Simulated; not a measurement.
# SO2 (sulfur dioxide) at CCSDTQ/STO-3G

Aim: the vertical ionisation energy of SO2 (sulfur dioxide) at CCSDTQ/STO-3G, from 2 runs. 

The calculation is run with an electronic-structure code.

57 further runs of the same task are left out: 19 that didn't finish, 38 set aside as unsound or not needed.

**What was measured.**

NIST CCCBDB quotes, for the gas: vertical ionisation energy 12.5 eV.

How close the calculation comes is told below.

### Step 1. Starting point

The species is SO2 (3 atoms), meant as a singlet with charge 0. SMILES: `O=S=O`. Geometry: relaxed at PBE0-D4/def2-TZVP.

Bond lengths: O1–S2 1.431 Å, S2–O3 1.431 Å. Angles: O1–S2–O3 118.9°.

### Step 2. A single-point energy at CCSDTQ/STO-3G

job.yaml reads:

```yaml
crystal:
  periodic: [false, false, false]
  atoms:
    - {symbol: O, position_ang: [-0.974420, 0.645900, -0.459510]}
    - {symbol: S, position_ang: [0.269520, 0.357380, 0.186790]}
    - {symbol: O, position_ang: [0.704900, -1.003280, 0.272720]}
basis:
  gaussian:
    orbitals: STO-3G
correlation:
  method: ccsdtq
  frozen_orbitals: {O: 1, S: 5}
accuracy: high
scf:
  omitted_lower_state_checks: [cluster_reference, increment]
```

Run with:

```console
dft run job.yaml --threads 1 --pin off --max-ram 3480MiB --events-out events.jsonl --progress --plain --runs-dir runs
```

Standard output, cut to the lines that bear on the results:

```text
Warning: RAYON_NUM_THREADS=1 ignored (pool sized by the plan → 1); use --threads N
Functional definition: HF
  name "HF"
[...]
337 factors; integrals over basis functions are off by at most 2.4e-8 eV
[...]
mean field -14710.54867275 eV, -540.6026925556 hartree, gradient 1.6e-8 eV, S^2 0.000000; 0 other end points of the search recorded, 0 dependent functions left out; unrestricted orbitals would lower it
7 core orbitals not correlated: weight in the atoms' cores, before any rotation towards them, 1.000 or more for the frozen orbitals, at most 0.000 for the correlated occupied ones
reference -14710.54867275 eV, -540.6026925556 hartree; 9, 9 occupied and 3, 3 virtual orbitals, 337 factors
second order -5.24356606 eV of doubles, -0.00000000 eV of singles
cycle   1  -4.61268518 eV  change   -2.8e-1 eV  update   1.3e-1
[...]
cycle  33  -5.70734306 eV  change   -1.3e-9 eV  update  8.4e-10
WARN: these amplitudes may be one of several solutions (largest doubles amplitude 0.32, level shift 4.15 eV)
Total energy: -14716.25601582 eV, -540.8124335446 hartree
Checks for a lower state left out: cluster_reference, increment
```

Run time: 14 s. Hardware: 1 thread of Arm Neoverse V1, shared host; peak memory 0.49 GiB.

### Step 3. The doublet cation, same level

run.yaml reads:

```yaml
crystal:
  periodic: [false, false, false]
  atoms:
    - {symbol: O, position_ang: [-0.974420, 0.645900, -0.459510]}
    - {symbol: S, position_ang: [0.269520, 0.357380, 0.186790]}
    - {symbol: O, position_ang: [0.704900, -1.003280, 0.272720]}
basis:
  gaussian: {orbitals: STO-3G}
total_charge: 1
magnetization: {spin_polarized: true, initial_magnetization: 1}
correlation: {method: ccsdtq, frozen_orbitals: {O: 1, S: 5}}
accuracy: high
scf: {omitted_lower_state_checks: [cluster_reference, increment]}
```

Run with:

```console
dft run run.yaml --threads 1 --pin off --max-ram 3480MiB --events-out events.jsonl --progress --plain --runs-dir runs
```

Standard output, cut to the lines that bear on the results:

```text
Warning: RAYON_NUM_THREADS=1 ignored (pool sized by the plan → 1); use --threads N
[... 2 set-up lines as earlier in the session ...]
[...]
337 factors; integrals over basis functions are off by at most 2.4e-8 eV
[...]
mean field -14705.09824950 eV, -540.4023931955 hartree, gradient 1.6e-8 eV, S^2 1.425099; 19 other end points of the search recorded, 0 dependent functions left out
7 core orbitals not correlated: weight in the atoms' cores, before any rotation towards them, 1.000 or more for the frozen orbitals, at most 0.000 for the correlated occupied ones
reference -14705.09824950 eV, -540.4023931955 hartree; 9, 8 occupied and 3, 4 virtual orbitals, 337 factors
second order -2.52659016 eV of doubles, -0.00000000 eV of singles
cycle   1  -2.84485119 eV  change   -3.2e-1 eV  update   1.2e-1
[...]
cycle  73  -4.72814725 eV  change   8.2e-10 eV  update  3.0e-10
Total energy: -14709.82639675 eV, -540.5761494021 hartree
Checks for a lower state left out: cluster_reference, increment
```

Run time: 89 s. Hardware: 1 thread of Arm Neoverse V1, shared host; peak memory 0.5 GiB.

### Step 4. What came out

Level: CCSDTQ/STO-3G, 7 core orbitals frozen.

```
                                                   quantity          value
                                  singlet SO2: total energy  -540.81243 Eh
   singlet SO2: correlation energy (7 core orbitals frozen)     -209.7 mEh
                                 singlet SO2: T1 diagnostic          0.030
                               doublet cation: total energy  -540.57615 Eh
doublet cation: correlation energy (7 core orbitals frozen)     -173.8 mEh
          doublet cation: ⟨S²⟩ of the reference determinant          1.425
                              doublet cation: T1 diagnostic          0.142
         vertical ionisation energy (to the doublet cation)       6.430 eV
```

In words: The vertical ionisation energy comes to 6.43 eV (148 kcal/mol). The measured vertical value is 12.50 eV (NIST CCCBDB): this level is 6.07 eV (49 %) too low. In a minimal basis such a difference can be off by several eV, whatever the method. The restricted solution (singlet SO2) is unstable to spin breaking: an unrestricted one lies lower. ⟨S²⟩ (doublet cation) is 1.43 where a pure doublet has 0.75: the reference is spin-contaminated.
